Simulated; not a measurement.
PtS$_{2}$ (CdI2 type): measured values beside static-lattice DFT from the program (plane waves, PAW), each functional on its own relaxed cell.

Basis and source of the measured values:
- a, c: temperature not stated; as given in Torbjörn Björkman, The Journal of Chemical Physics (2014), arXiv:1406.2436
- gap: bulk, cited; temperature not stated; as given in Two-dimensional noble-metal chalcogenides and phosphochalcogenides, Angew. Chem. Int. Ed. (2020), anie201914886, PMC7463173
- ΔH_f: room temperature; 298 K; as given in Yubo Zhang, Daniil A. Kitchaev, Julia Yang et al., npj Computational Materials (2018), doi:10.1038/s41524-018-0065-z

```tsv
quantity	measured	LDA	r²SCAN+D4
a (Å)	(withheld)	3.562	3.551
c (Å)	(withheld)	4.528	5.203
gap (eV)	(withheld)	0.00	0.87
ΔH_f (eV/atom)	(withheld)	-0.48	-0.46
```

Question: Fill in the missing entries.

Answer: 
- a (Å), measured: 3.542
- c (Å), measured: 5.036
- gap (eV), measured: 0.70
- ΔH_f (eV/atom), measured: -0.38

Where the basis is not the static lattice, differences also hold thermal and zero-point effects, which the calculations leave out.

Weakly bound layers, chains or molecules computed without a dispersion correction, so cells and soft constants are ill determined: PtS2, CdI2 type with LDA. All cells were relaxed under the symmetry of their starts (and spin orders); stability against distortions was not tested throughout. Rows with no word on spin ran without spin polarisation. Spin–orbit coupling is left out wherever it is not named.

Potentials: the later of the program's two PAW sets.

The program is a plane-wave DFT code.

Formation energies count from the lowest solids of the elements computed at the same level, not from gases.
